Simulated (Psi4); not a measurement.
# SF2 (sulfur difluoride): a chain of runs

Wanted: a structure relaxation (TPSS/def2-TZVP), then vibrational wavenumbers, then a single-point energy (FNO-CCSD(T)/cc-pVTZ) of SF2 (sulfur difluoride). 

The calculation is run with Psi4 1.11.

**Measured values to compare with.**

NIST CCCBDB quotes, for the gas: dipole moment 1.05 D.

How close the calculation comes is told below.

## (1) The structure to begin with

The species is SF2 (3 atoms), meant as a singlet with charge 0. As SMILES, `FSF`. The coordinates come from a PBE0-D4/def2-TZVP relaxation. The run starts from this shape.

Bond lengths: F1–S2 1.590 Å, S2–F3 1.590 Å. Angles: F1–S2–F3 98.6°.

## (2) A structure relaxation at TPSS/def2-TZVP (density fitting) (run 1)

The input, job.dat:

```
memory 1.6 GB

molecule system {
  0 1
  F
  S 1 r2
  F 2 r3 1 a3

  r2 = 1.590365
  r3 = 1.59036
  a3 = 98.62365
  symmetry c1
}

set reference rks
set geom_maxiter 60

result, w = opt('tpss/def2-TZVP', return_wfn=True)
```

On the command line:

```sh
$ psi4 -n 1 job.dat job.out
```

job.out:

```text
[...]
  Running in c1 symmetry.
[...]
  Nuclear repulsion =  113.601138216877061
[...]
  Multiplicity = 1
[...]
  Nalpha       = 17
  Nbeta        = 17
[...]
    Number of basis functions: 99
[...]
   @DF-RKS iter   1:  -597.91276740926526   -8.51606e-02   5.02207e-03 ADIIS/DIIS
[...]
   @DF-RKS iter   6:  -597.96910492080576   -2.84217e-12   5.05493e-09 DIIS
[...]
  @DF-RKS Final Energy:  -597.96910492080576
   => Energetics <=
    Nuclear Repulsion Energy =            111.6816940014975899
    One-Electron Energy =               -1050.2984984569918652
    Two-Electron Energy =                 387.2831270412029880
    DFT Exchange-Correlation Energy =     -46.6354275065145174
    Empirical Dispersion Energy =           0.0000000000000000
    VV10 Nonlocal Energy =                  0.0000000000000000
    Total Energy =                       -597.9691049208057620
[...]
 Multipole Moments:
 ------------------------------------------------------------------------------------
     Multipole            Electronic (a.u.)      Nuclear  (a.u.)        Total (a.u.)
 ------------------------------------------------------------------------------------
 L = 1.  Multiply by 2.5417464519 to convert [e a0] to [Debye]
 Dipole X            :          0.3831087           -0.6994732           -0.3163645
 Dipole Y            :          0.3263465           -0.5958388           -0.2694923
 Dipole Z            :          0.0000000            0.0000000            0.0000000
 Magnitude           :                                                    0.4155871
[...]
  -Total Gradient:
     Atom            X                  Y                   Z
    ------   -----------------  -----------------  -----------------
       1       -0.000010166764    -0.000040312589     0.000000000000
       2        0.000013395016     0.000011282205    -0.000000000000
       3       -0.000041544659    -0.000003608666    -0.000000000000
[...]
    Final optimized geometry and variables:
    Molecular point group: c1
    Full point group: Cs
    Geometry (in Angstrom), charge = 0, multiplicity = 1:
    F
    S             1          r2
    F             2          r3      1          a3
    a3        =   99.1486851933
    r2        =    1.6167053856
    r3        =    1.6167051139
    Psi4 run time: 0:00:59.02
[...]
```

The script printed:

```text
Optimizer: Optimization complete!
```

Run time: 62 s. Hardware: 1 thread of AMD EPYC, shared host; peak memory 0.63 GiB.

Steps, from the record of the run:

| step | energy from the first frame kept (eV) | largest force (eV/Å) |
| --- | --- | --- |
| 0 | 0.0000 | 1.0149 |
| 1 | -0.0186 | 0.4111 |
| 2 | -0.0216 | 0.0238 |
| 3 | -0.0216 | 0.0021 |

After the run. Bond lengths: F1–S2 1.617 Å, S2–F3 1.617 Å. Angles: F1–S2–F3 99.1°.

## (3) The harmonic vibrations at TPSS/def2-TZVP (density fitting) (run 2)

The input, f2s.in:

```
memory 1600 mb

molecule mol {
  0 1
  F      0.452246     1.136545     0.374266
  S     -0.607144     0.130229    -0.317657
  F      0.158408    -1.269291    -0.054965
  symmetry c1
}

set {
  basis def2-TZVP
  t 400.0
  rotational_symmetry_number 2
}

freq("tpss")
print_variables()
```

On the command line:

```sh
$ psi4 -n 1 f2s.in f2s.out
```

f2s.out:

```text
[...]
  Running in c1 symmetry.
[...]
  Nuclear repulsion =  111.681708620279437
[...]
  Multiplicity = 1
[...]
  Nalpha       = 17
  Nbeta        = 17
[...]
    Number of basis functions: 99
[...]
   @DF-RKS iter   1:  -597.91229687830401   -1.43458e-01   5.04276e-03 ADIIS/DIIS
[...]
   @DF-RKS iter  11:  -597.96910492041934    3.41061e-13   7.28627e-10 DIIS
[...]
  @DF-RKS Final Energy:  -597.96910492041934
   => Energetics <=
    Nuclear Repulsion Energy =            111.6817022553995429
    One-Electron Energy =               -1050.2985131562595598
    Two-Electron Energy =                 387.2831336297994653
    DFT Exchange-Correlation Energy =     -46.6354276493587250
    Empirical Dispersion Energy =           0.0000000000000000
    VV10 Nonlocal Energy =                  0.0000000000000000
    Total Energy =                       -597.9691049204193405
[...]
 Multipole Moments:
 ------------------------------------------------------------------------------------
     Multipole            Electronic (a.u.)      Nuclear  (a.u.)        Total (a.u.)
 ------------------------------------------------------------------------------------
 L = 1.  Multiply by 2.5417464519 to convert [e a0] to [Debye]
 Dipole X            :          0.4942491           -0.9023907           -0.4081416
 Dipole Y            :         -0.0948302            0.1731368            0.0783066
 Dipole Z            :         -0.0002525            0.0004611            0.0002085
 Magnitude           :                                                    0.4155858
[...]
  -Total Gradient:
     Atom            X                  Y                   Z
    ------   -----------------  -----------------  -----------------
       1       -0.000037823260    -0.000017203116     0.000000012321
       2        0.000017378711    -0.000003659002    -0.000000008973
       3       -0.000028982434     0.000030346334     0.000000021907
[...]
  ==> Harmonic Vibrational Analysis <==
[...]
  Freq [cm^-1]                 326.4609            779.8726            804.2198
[...]
  IR activ [km/mol]             3.2636             141.2111            66.7383
[...]
  Total E_0, Enthalpy at 0 [K]                                                         -597.96475236 [Eh]
[...]
  Total H, Enthalpy at  400.00 [K]                                                     -597.95857634 [Eh]
[...]
  Total G, Gibbs energy at  400.00 [K]                                                 -598.00013039 [Eh]
[...]
```

The script printed:

```text
Warning: used thermodynamics relations inappropriate for low-frequency modes: ['326.4609']
```

Run time: 3.9 min. Hardware: 1 thread of AMD EPYC, shared host; peak memory 0.65 GiB.

## (4) The energy at FNO-CCSD(T)/cc-pVTZ (run 3)

The input, calc.inp:

```
memory 1600 mb

molecule {
  0 1
  F
  S 1 1.616705
  F 2 1.616704 1 99.14874
  symmetry c1
}

set {
  reference   rhf
  scf_type    pk
  freeze_core true
}

e_tot = energy('fno-ccsd(t)/cc-pVTZ')
```

On the command line:

```sh
$ psi4 -i calc.inp -o calc.out -n 1
```

calc.out:

```text
[...]
  Running in c1 symmetry.
[...]
  Nuclear repulsion =  111.681738699609568
[...]
  Multiplicity = 1
[...]
  Nalpha       = 17
  Nbeta        = 17
[...]
    Number of basis functions: 94
[...]
   @RHF iter   1:  -596.38300073851303   -5.13153e-01   3.97241e-03 ADIIS/DIIS
[...]
   @RHF iter  10:  -596.43604958532592   -4.52474e-11   9.54364e-09 DIIS
[...]
    Orbital Energies [Eh]
    ---------------------
    Doubly Occupied:
       1A    -92.122823     2A    -26.343298     3A    -26.343288
       4A     -9.109000     5A     -6.789699     6A     -6.788176
       7A     -6.785212     8A     -1.658748     9A     -1.621209
      10A     -0.984821    11A     -0.762709    12A     -0.740238
      13A     -0.739604    14A     -0.698254    15A     -0.664908
      16A     -0.601681    17A     -0.402610
[...]
  @RHF Final Energy:  -596.43604958532592
   => Energetics <=
    Nuclear Repulsion Energy =            111.6817386996095678
    One-Electron Energy =               -1049.9230186011175192
    Two-Electron Energy =                 341.8052303161819623
    Total Energy =                       -596.4360495853259181
[...]
 Multipole Moments:
 ------------------------------------------------------------------------------------
     Multipole            Electronic (a.u.)      Nuclear  (a.u.)        Total (a.u.)
 ------------------------------------------------------------------------------------
 L = 1.  Multiply by 2.5417464519 to convert [e a0] to [Debye]
 Dipole X            :          0.2233619           -0.6994726           -0.4761108
 Dipole Y            :          0.1902662           -0.5958380           -0.4055718
 Dipole Z            :         -0.0000000            0.0000000           -0.0000000
 Magnitude           :                                                    0.6254358
[...]
      * MP2 total energy:                   -597.112112526043
[...]
      * MP2 total energy:                   -597.112112526043
[...]
      * MP3 total energy:                   -597.115988706952
[...]
      * CCSD total energy:                  -597.124037707254
[...]
      * CCSD(T) total energy                -597.148585667806
[...]
```

Run time: 77 s. Hardware: 1 thread of AMD EPYC, shared host; peak memory 0.74 GiB.

## (5) Results

| quantity | value |
| --- | --- |
| run 1, TPSS/def2-TZVP: total energy at the end | -597.96910 Eh |
| run 1, TPSS/def2-TZVP: dipole moment | 1.06 D |
| run 1, TPSS/def2-TZVP: HOMO energy | -5.98 eV |
| run 1, TPSS/def2-TZVP: LUMO energy | -2.83 eV |
| run 1, TPSS/def2-TZVP: HOMO–LUMO gap | 3.15 eV |
| run 2, TPSS/def2-TZVP: lowest harmonic wavenumber | 326 cm⁻¹ |
| run 2, TPSS/def2-TZVP: highest harmonic wavenumber | 804 cm⁻¹ |
| run 2, TPSS/def2-TZVP: zero-point energy | 11.4 kJ/mol |
| run 2, TPSS/def2-TZVP: ideal-gas entropy at 400 K (symmetry number 2 as used) | 65.2 cal/(mol K) |
| run 3, FNO-CCSD(T)/cc-pVTZ: total energy | -597.14859 Eh |
| run 3, FNO-CCSD(T)/cc-pVTZ: HOMO energy (Hartree–Fock orbitals) | -10.96 eV |
| run 3, FNO-CCSD(T)/cc-pVTZ: LUMO energy (Hartree–Fock orbitals) | 2.45 eV |
| run 3, FNO-CCSD(T)/cc-pVTZ: HOMO–LUMO gap (Hartree–Fock orbitals) | 13.40 eV |
| run 3, FNO-CCSD(T)/cc-pVTZ: correlation energy (7 core orbitals frozen) | -712.5 mEh |
| run 3, FNO-CCSD(T)/cc-pVTZ: (T) correction | -24.55 mEh |
| run 3, FNO-CCSD(T)/cc-pVTZ: T1 diagnostic | 0.014 |

What this shows: The optimisation (run 1, TPSS/def2-TZVP) took 4 steps and changed the energy by -0.022 eV. All 3 modes (run 2, TPSS/def2-TZVP) are real, so the shape is a minimum at this level. At TPSS/def2-TZVP: The measured dipole moment is 1.05 D (NIST CCCBDB); the computed value is within 0.01 D. The triples (run 3, FNO-CCSD(T)/cc-pVTZ) make up 3.4 % of the correlation energy.
